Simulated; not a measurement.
According to r²SCAN+D4 in a plane-wave PAW code, Ir in the fcc (Cu type) structure (Fm-3m) relaxes to a = 3.835 Å. Ir has 12 nearest neighbours from 2.71 Å (cuboctahedral).

Electronic character: metallic (no gap).

Measured, for comparison: a (Å) 3.831 [static lattice; 0 K; as given in Daniel Mejia-Rodriguez, S. B. Trickey, Physical review. B. (2018), arXiv:1807.09216] against 3.835. The calculation is for a static lattice.

The r²SCAN+D4 relaxation kept the symmetry of its start. The run is not spin-polarised. The pairwise dispersion correction was not fitted to metals. Spin–orbit coupling is left out wherever it is not named.

Potentials: the later of the program's two PAW sets.
